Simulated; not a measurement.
Species: beryllium hydride, BeH, charge 0, multiplicity 2. SMILES: [BeH]
Geometry from a B3LYP-D3(BJ)/def2-TZVP optimisation:
```xyz
2

Be     0.0000     0.0000    -0.2695
H      0.0000     0.0000     1.0779
```
Charge 0, spin multiplicity 2.

Wanted: enthalpy of formation at 298 K, in kcal/mol. Set-up: spin-orbit terms left out; non-relativistic; UHF or UKS for open shells; six Cartesian d functions in 6-31G* and its kin unless marked 5d. First-principles rows: single points at B3LYP-D3(BJ) geometries, with unscaled harmonic terms from B3LYP/6-31G* at its own minima, enthalpies of formation by atomisation with measured atoms.

```tsv
species	coefficient	E at B3LYP/6-31G*, Eh	E at wB97M-V/def2-TZVPD, Eh	H(298 K) - E, kcal/mol
[BeH] (BeH)	+1	-15.26104	-15.23477	5.03
Be atom	-1	-14.66844	-14.66104	-
H atom	-1	-0.50027	-0.49411	-
```

The atoms take no thermal term, since their enthalpies of formation at 0 K are used: the result is the sum of coefficient times E, plus the molecule's thermal term, plus number times (enthalpy of formation minus H(298) - H(0)) over the atoms. Measured values of the atoms (G2/97 table in ASE), kcal/mol:

```tsv
atom	number	enthalpy of formation of the gas at 0 K	H(298) - H(0) of the element's standard state
Be	1	76.48	0.46
H	1	51.63	1.01
```

Measured values: G2/97 table in ASE (Curtiss et al.); they hold spin-orbit and core effects, anharmonicity.  Value to compare with, the measured value: 81.7 kcal/mol. 1 Eh = 627.5095 kcal/mol.

Question: Compute it at each level from the table, and compare with the measured value.

Answer: 
- B3LYP/6-31G*: the sum of coefficient times E is -0.09233 Eh, or -57.94 kcal/mol; the thermal terms add 5.03; the atoms' measured terms add 126.64. Result: 73.7 kcal/mol. Its error against the measured value is -8.0 kcal/mol.
- wB97M-V/def2-TZVPD: the sum of coefficient times E is -0.07962 Eh, or -49.96 kcal/mol; the thermal terms add 5.03; the atoms' measured terms add 126.64. Result: 81.7 kcal/mol. Its error against the measured value is 0.0 kcal/mol.
